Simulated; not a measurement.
# BH₃O (triplet): SPW92, PBE, r2SCAN over a scan of the distance B1–H4 along a hydrogen transfer, cc-pVDZ, part 2 of 3

Gaussian basis; cc-pVDZ, all electrons in the functionals. Earlier steps stand in the parts before.

## (13) PBE, 1.241 Å

in.yaml reads:

```yaml
crystal:
  periodic: [false, false, false]
  atoms:
    - {symbol: B, position_ang: [-1.350878, 0.000000, 0.000000]}
    - {symbol: H, position_ang: [-1.947612, 1.033571, 0.000000]}
    - {symbol: H, position_ang: [-1.947612, -1.033571, 0.000000]}
    - {symbol: H, position_ang: [-0.109878, 0.000000, 0.000000]}
    - {symbol: O, position_ang: [1.165122, 0.000000, 0.000000]}
basis:
  gaussian: {orbitals: cc-pVDZ}
magnetization: {spin_polarized: true, initial_magnetization: 2}
hamiltonian: {xc: {name: PBE}}
output: {orbitals: {seedname: orbitals}}
```

Started as:

```bash
dft run in.yaml --threads 1 --pin off --events-out ev --progress --plain --max-ram 2393MiB
```

The log of the run, shortened:

```text
Functional definition: PBE
  name "PBE"
  cite "Perdew, Burke & Ernzerhof, Phys. Rev. Lett. 77, 3865 (1996) doi:10.1103/PhysRevLett.77.3865"
  parent pbe
[...]
463 factors; their error is unknown
[...]
mean field -2762.63870155 eV, -101.5250996982 hartree, gradient 2.7e-6 eV, S^2 2.005076; 4 other end points of the search recorded, 0 dependent functions left out
reference -2762.63872591 eV, -101.5251005935 hartree; 9, 7 occupied and 34, 36 virtual orbitals, 463 factors
Total energy: -2762.63872591 eV, -101.5251005935 hartree
```

Run time: 2.6 s. Hardware: 1 thread of Arm Neoverse V2, shared host.

From the report: ⟨S²⟩ of the determinant 2.005 (pure triplet: 2.00).

From 1.194 Å: -5.3 kJ/mol.

## (14) PBE, 1.288 Å

in.yaml reads:

```yaml
crystal:
  periodic: [false, false, false]
  atoms:
    - {symbol: B, position_ang: [-1.352466, 0.000000, 0.000000]}
    - {symbol: H, position_ang: [-1.949200, 1.033571, 0.000000]}
    - {symbol: H, position_ang: [-1.949200, -1.033571, 0.000000]}
    - {symbol: H, position_ang: [-0.064466, 0.000000, 0.000000]}
    - {symbol: O, position_ang: [1.163534, 0.000000, 0.000000]}
basis:
  gaussian: {orbitals: cc-pVDZ}
magnetization: {spin_polarized: true, initial_magnetization: 2}
hamiltonian: {xc: {name: PBE}}
output: {orbitals: {seedname: orbitals}}
```

The command is unchanged.

The log of the run, shortened:

```text
Functional definition: PBE
  name "PBE"
  cite "Perdew, Burke & Ernzerhof, Phys. Rev. Lett. 77, 3865 (1996) doi:10.1103/PhysRevLett.77.3865"
  parent pbe
[...]
463 factors; their error is unknown
[...]
mean field -2762.66663331 eV, -101.5261261715 hartree, gradient 4.5e-6 eV, S^2 2.004988; 4 other end points of the search recorded, 0 dependent functions left out
reference -2762.66665774 eV, -101.5261270692 hartree; 9, 7 occupied and 34, 36 virtual orbitals, 463 factors
Total energy: -2762.66665774 eV, -101.5261270692 hartree
```

Wall time 2.6 s (1 thread of Arm Neoverse V2, shared host).

From the report: ⟨S²⟩ of the determinant 2.005 (pure triplet: 2.00).

From 1.194 Å: -8.0 kJ/mol.

## (15) PBE, 1.336 Å

in.yaml reads:

```yaml
crystal:
  periodic: [false, false, false]
  atoms:
    - {symbol: B, position_ang: [-1.354088, 0.000000, 0.000000]}
    - {symbol: H, position_ang: [-1.950821, 1.033571, 0.000000]}
    - {symbol: H, position_ang: [-1.950821, -1.033571, 0.000000]}
    - {symbol: H, position_ang: [-0.018088, 0.000000, 0.000000]}
    - {symbol: O, position_ang: [1.161912, 0.000000, 0.000000]}
basis:
  gaussian: {orbitals: cc-pVDZ}
magnetization: {spin_polarized: true, initial_magnetization: 2}
hamiltonian: {xc: {name: PBE}}
output: {orbitals: {seedname: orbitals}}
```

The command is unchanged.

The log of the run, shortened:

```text
Functional definition: PBE
  name "PBE"
  cite "Perdew, Burke & Ernzerhof, Phys. Rev. Lett. 77, 3865 (1996) doi:10.1103/PhysRevLett.77.3865"
  parent pbe
[...]
463 factors; their error is unknown
[...]
mean field -2762.67760129 eV, -101.5265292372 hartree, gradient 3.9e-6 eV, S^2 2.004777; 4 other end points of the search recorded, 0 dependent functions left out
reference -2762.67762580 eV, -101.5265301381 hartree; 9, 7 occupied and 34, 36 virtual orbitals, 463 factors
Total energy: -2762.67762580 eV, -101.5265301381 hartree
```

It took 2.5 s on 1 thread of Arm Neoverse V2, shared host.

From the report: ⟨S²⟩ of the determinant 2.005 (pure triplet: 2.00).

From 1.194 Å: -9.0 kJ/mol.

## (16) PBE, 1.383 Å

in.yaml reads:

```yaml
crystal:
  periodic: [false, false, false]
  atoms:
    - {symbol: B, position_ang: [-1.355676, 0.000000, 0.000000]}
    - {symbol: H, position_ang: [-1.952409, 1.033571, 0.000000]}
    - {symbol: H, position_ang: [-1.952409, -1.033571, 0.000000]}
    - {symbol: H, position_ang: [0.027324, 0.000000, 0.000000]}
    - {symbol: O, position_ang: [1.160324, 0.000000, 0.000000]}
basis:
  gaussian: {orbitals: cc-pVDZ}
magnetization: {spin_polarized: true, initial_magnetization: 2}
hamiltonian: {xc: {name: PBE}}
output: {orbitals: {seedname: orbitals}}
```

The command is unchanged.

The log of the run, shortened:

```text
Functional definition: PBE
  name "PBE"
  cite "Perdew, Burke & Ernzerhof, Phys. Rev. Lett. 77, 3865 (1996) doi:10.1103/PhysRevLett.77.3865"
  parent pbe
[...]
463 factors; their error is unknown
[...]
mean field -2762.67532827 eV, -101.5264457052 hartree, gradient 7.8e-6 eV, S^2 2.004471; 10 other end points of the search recorded, 0 dependent functions left out
reference -2762.67535288 eV, -101.5264466096 hartree; 9, 7 occupied and 34, 36 virtual orbitals, 463 factors
Total energy: -2762.67535288 eV, -101.5264466096 hartree
```

Run time: 3.8 s. Hardware: 1 thread of Arm Neoverse V2, shared host.

From the report: ⟨S²⟩ of the determinant 2.004 (pure triplet: 2.00).

From 1.194 Å: -8.8 kJ/mol.

## (17) PBE, 1.431 Å

in.yaml reads:

```yaml
crystal:
  periodic: [false, false, false]
  atoms:
    - {symbol: B, position_ang: [-1.357297, 0.000000, 0.000000]}
    - {symbol: H, position_ang: [-1.954031, 1.033571, 0.000000]}
    - {symbol: H, position_ang: [-1.954031, -1.033571, 0.000000]}
    - {symbol: H, position_ang: [0.073703, 0.000000, 0.000000]}
    - {symbol: O, position_ang: [1.158703, 0.000000, 0.000000]}
basis:
  gaussian: {orbitals: cc-pVDZ}
magnetization: {spin_polarized: true, initial_magnetization: 2}
hamiltonian: {xc: {name: PBE}}
output: {orbitals: {seedname: orbitals}}
```

Same command.

The log of the run, shortened:

```text
Functional definition: PBE
  name "PBE"
  cite "Perdew, Burke & Ernzerhof, Phys. Rev. Lett. 77, 3865 (1996) doi:10.1103/PhysRevLett.77.3865"
  parent pbe
[...]
463 factors; their error is unknown
[...]
mean field -2762.65768148 eV, -101.5257971976 hartree, gradient 3.4e-7 eV, S^2 2.004097; 10 other end points of the search recorded, 0 dependent functions left out
reference -2762.65770618 eV, -101.5257981055 hartree; 9, 7 occupied and 34, 36 virtual orbitals, 463 factors
Total energy: -2762.65770618 eV, -101.5257981055 hartree
```

Wall time 3.8 s (1 thread of Arm Neoverse V2, shared host).

From the report: ⟨S²⟩ of the determinant 2.004 (pure triplet: 2.00).

From 1.194 Å: -7.1 kJ/mol.

## (18) PBE, 1.478 Å

in.yaml reads:

```yaml
crystal:
  periodic: [false, false, false]
  atoms:
    - {symbol: B, position_ang: [-1.358885, 0.000000, 0.000000]}
    - {symbol: H, position_ang: [-1.955619, 1.033571, 0.000000]}
    - {symbol: H, position_ang: [-1.955619, -1.033571, 0.000000]}
    - {symbol: H, position_ang: [0.119115, 0.000000, 0.000000]}
    - {symbol: O, position_ang: [1.157115, 0.000000, 0.000000]}
basis:
  gaussian: {orbitals: cc-pVDZ}
magnetization: {spin_polarized: true, initial_magnetization: 2}
hamiltonian: {xc: {name: PBE}}
output: {orbitals: {seedname: orbitals}}
```

Launched as before.

The log of the run, shortened:

```text
Functional definition: PBE
  name "PBE"
  cite "Perdew, Burke & Ernzerhof, Phys. Rev. Lett. 77, 3865 (1996) doi:10.1103/PhysRevLett.77.3865"
  parent pbe
[...]
463 factors; their error is unknown
[...]
mean field -2762.61606765 eV, -101.5242679177 hartree, gradient 5.0e-6 eV, S^2 2.003724; 10 other end points of the search recorded, 0 dependent functions left out
reference -2762.61609244 eV, -101.5242688288 hartree; 9, 7 occupied and 34, 36 virtual orbitals, 463 factors
Total energy: -2762.61609244 eV, -101.5242688288 hartree
```

Wall time 3.9 s (1 thread of Arm Neoverse V2, shared host).

From the report: ⟨S²⟩ of the determinant 2.004 (pure triplet: 2.00).

From 1.194 Å: -3.1 kJ/mol.

## (19) PBE, 1.526 Å

in.yaml reads:

```yaml
crystal:
  periodic: [false, false, false]
  atoms:
    - {symbol: B, position_ang: [-1.360507, 0.000000, 0.000000]}
    - {symbol: H, position_ang: [-1.957240, 1.033571, 0.000000]}
    - {symbol: H, position_ang: [-1.957240, -1.033571, 0.000000]}
    - {symbol: H, position_ang: [0.165493, 0.000000, 0.000000]}
    - {symbol: O, position_ang: [1.155493, 0.000000, 0.000000]}
basis:
  gaussian: {orbitals: cc-pVDZ}
magnetization: {spin_polarized: true, initial_magnetization: 2}
hamiltonian: {xc: {name: PBE}}
output: {orbitals: {seedname: orbitals}}
```

The command is unchanged.

The log of the run, shortened:

```text
Functional definition: PBE
  name "PBE"
  cite "Perdew, Burke & Ernzerhof, Phys. Rev. Lett. 77, 3865 (1996) doi:10.1103/PhysRevLett.77.3865"
  parent pbe
[...]
463 factors; their error is unknown
[...]
mean field -2762.53026200 eV, -101.5211146183 hartree, gradient 5.0e-6 eV, S^2 2.003381; 10 other end points of the search recorded, 0 dependent functions left out
reference -2762.53028686 eV, -101.5211155319 hartree; 9, 7 occupied and 34, 36 virtual orbitals, 463 factors
Total energy: -2762.53028686 eV, -101.5211155319 hartree
```

Run time: 4 s. Hardware: 1 thread of Arm Neoverse V2, shared host.

From the report: ⟨S²⟩ of the determinant 2.003 (pure triplet: 2.00).

From 1.194 Å: +5.2 kJ/mol.

## (20) r2SCAN, 1.110 Å

in.yaml reads:

```yaml
crystal:
  periodic: [false, false, false]
  atoms:
    - {symbol: B, position_ang: [-1.346453, 0.000000, 0.000000]}
    - {symbol: H, position_ang: [-1.943186, 1.033571, 0.000000]}
    - {symbol: H, position_ang: [-1.943186, -1.033571, 0.000000]}
    - {symbol: H, position_ang: [-0.236453, 0.000000, 0.000000]}
    - {symbol: O, position_ang: [1.169547, 0.000000, 0.000000]}
basis:
  gaussian: {orbitals: cc-pVDZ}
magnetization: {spin_polarized: true, initial_magnetization: 2}
hamiltonian: {xc: {name: r2SCAN}}
```

Launched as before.

The log of the run, shortened:

```text
Functional definition: r2SCAN
  name "r2SCAN"
  cite "Furness, Kaplan, Ning, Perdew & Sun, J. Phys. Chem. Lett. 11, 8208 (2020) doi:10.1021/acs.jpclett.0c02405"
  cite "Furness, Kaplan, Ning, Perdew & Sun, J. Phys. Chem. Lett. 11, 9248 (2020) doi:10.1021/acs.jpclett.0c03077"
  parent r2scan
[...]
463 factors; their error is unknown
[...]
mean field -2764.56137556 eV, -101.5957566647 hartree, gradient 9.0e-6 eV, S^2 2.007507; 1 other end points of the search recorded, 0 dependent functions left out
reference -2764.56138317 eV, -101.5957569447 hartree; 9, 7 occupied and 34, 36 virtual orbitals, 463 factors
Total energy: -2764.56138317 eV, -101.5957569447 hartree
```

Run time: 3 s. Hardware: 1 thread of Arm Neoverse V2, shared host.

From the report: ⟨S²⟩ of the determinant 2.008 (pure triplet: 2.00).

## (21) r2SCAN, 1.194 Å

in.yaml reads:

```yaml
crystal:
  periodic: [false, false, false]
  atoms:
    - {symbol: B, position_ang: [-1.349272, 0.000000, 0.000000]}
    - {symbol: H, position_ang: [-1.946006, 1.033571, 0.000000]}
    - {symbol: H, position_ang: [-1.946006, -1.033571, 0.000000]}
    - {symbol: H, position_ang: [-0.155807, 0.000000, 0.000000]}
    - {symbol: O, position_ang: [1.166728, 0.000000, 0.000000]}
basis:
  gaussian: {orbitals: cc-pVDZ}
magnetization: {spin_polarized: true, initial_magnetization: 2}
hamiltonian: {xc: {name: r2SCAN}}
output: {forces: true}
```

Launched as before.

The log of the run:

```text
Functional definition: r2SCAN
  name "r2SCAN"
  cite "Furness, Kaplan, Ning, Perdew & Sun, J. Phys. Chem. Lett. 11, 8208 (2020) doi:10.1021/acs.jpclett.0c02405"
  cite "Furness, Kaplan, Ning, Perdew & Sun, J. Phys. Chem. Lett. 11, 9248 (2020) doi:10.1021/acs.jpclett.0c03077"
  parent r2scan
  parameter k0 = 0.174
  parameter k1 = 0.065
  parameter a1 = 4.9479
  exchange = r2scan_x(k0 = k0, k1 = k1, a1 = a1)
  correlation = r2scan_c
463 factors; their error is unknown
mean field evaluation 1: about -2764.0319 eV, gradient 1.1e1 eV
mean field evaluation 2: about -2764.5136 eV, gradient 7.2e0 eV
mean field evaluation 4: about -2764.7498 eV, gradient 1.6e0 eV
mean field evaluation 8: about -2764.7687 eV, gradient 3.7e-2 eV
mean field evaluation 16: about -2764.7417 eV, gradient 1.1e-5 eV
mean field -2764.74166040 eV, -101.6023820106 hartree, gradient 1.1e-6 eV, S^2 2.008464; 1 other end points of the search recorded, 0 dependent functions left out
the calculation of the forces begins
reference -2764.74166803 eV, -101.6023822910 hartree; 9, 7 occupied and 34, 36 virtual orbitals, 463 factors
Total energy: -2764.74166803 eV, -101.6023822910 hartree
Atom 0 at    -1.349272     0.000000     0.000000 Å, force    -2.246936    -0.000000    -0.000000 eV/Å
Atom 1 at    -1.946006     1.033571     0.000000 Å, force     0.050258     0.333322    -0.000000 eV/Å
Atom 2 at    -1.946006    -1.033571     0.000000 Å, force     0.050258    -0.333322     0.000000 eV/Å
Atom 3 at    -0.155807     0.000000     0.000000 Å, force     1.268819     0.000000     0.000000 eV/Å
Atom 4 at     1.166728     0.000000     0.000000 Å, force     0.877602     0.000000     0.000000 eV/Å
Dipole moment:    -0.284230     0.000000    -0.000000 e Å
```

It took 3.2 s on 1 thread of Arm Neoverse V2, shared host.

From the report: ⟨S²⟩ of the determinant 2.008 (pure triplet: 2.00).

## (22) r2SCAN, 1.241 Å

in.yaml reads:

```yaml
crystal:
  periodic: [false, false, false]
  atoms:
    - {symbol: B, position_ang: [-1.350878, 0.000000, 0.000000]}
    - {symbol: H, position_ang: [-1.947612, 1.033571, 0.000000]}
    - {symbol: H, position_ang: [-1.947612, -1.033571, 0.000000]}
    - {symbol: H, position_ang: [-0.109878, 0.000000, 0.000000]}
    - {symbol: O, position_ang: [1.165122, 0.000000, 0.000000]}
basis:
  gaussian: {orbitals: cc-pVDZ}
magnetization: {spin_polarized: true, initial_magnetization: 2}
hamiltonian: {xc: {name: r2SCAN}}
output: {forces: true}
```

Launched as before.

The log of the run:

```text
Functional definition: r2SCAN
  name "r2SCAN"
  cite "Furness, Kaplan, Ning, Perdew & Sun, J. Phys. Chem. Lett. 11, 8208 (2020) doi:10.1021/acs.jpclett.0c02405"
  cite "Furness, Kaplan, Ning, Perdew & Sun, J. Phys. Chem. Lett. 11, 9248 (2020) doi:10.1021/acs.jpclett.0c03077"
  parent r2scan
  parameter k0 = 0.174
  parameter k1 = 0.065
  parameter a1 = 4.9479
  exchange = r2scan_x(k0 = k0, k1 = k1, a1 = a1)
  correlation = r2scan_c
463 factors; their error is unknown
mean field evaluation 1: about -2764.0747 eV, gradient 1.1e1 eV
mean field evaluation 2: about -2764.4538 eV, gradient 9.2e0 eV
mean field evaluation 4: about -2764.7977 eV, gradient 1.4e0 eV
mean field evaluation 8: about -2764.7856 eV, gradient 7.7e-2 eV
mean field evaluation 16: about -2764.7857 eV, gradient 2.4e-5 eV
mean field -2764.78566811 eV, -101.6039992641 hartree, gradient 2.7e-6 eV, S^2 2.008860; 1 other end points of the search recorded, 0 dependent functions left out
the calculation of the forces begins
reference -2764.78567576 eV, -101.6039995450 hartree; 9, 7 occupied and 34, 36 virtual orbitals, 463 factors
Total energy: -2764.78567576 eV, -101.6039995450 hartree
Atom 0 at    -1.350878     0.000000     0.000000 Å, force    -1.613383     0.000000     0.000000 eV/Å
Atom 1 at    -1.947612     1.033571     0.000000 Å, force     0.077186     0.352061     0.000000 eV/Å
Atom 2 at    -1.947612    -1.033571     0.000000 Å, force     0.077186    -0.352061    -0.000000 eV/Å
Atom 3 at    -0.109878     0.000000     0.000000 Å, force     0.636126     0.000000    -0.000000 eV/Å
Atom 4 at     1.165122     0.000000     0.000000 Å, force     0.822885    -0.000000    -0.000000 eV/Å
Dipole moment:    -0.310358    -0.000000     0.000000 e Å
```

Wall time 3.3 s (1 thread of Arm Neoverse V2, shared host).

From the report: ⟨S²⟩ of the determinant 2.009 (pure triplet: 2.00).

From 1.194 Å: -4.2 kJ/mol.

(Part 2 of 3 ends here.)
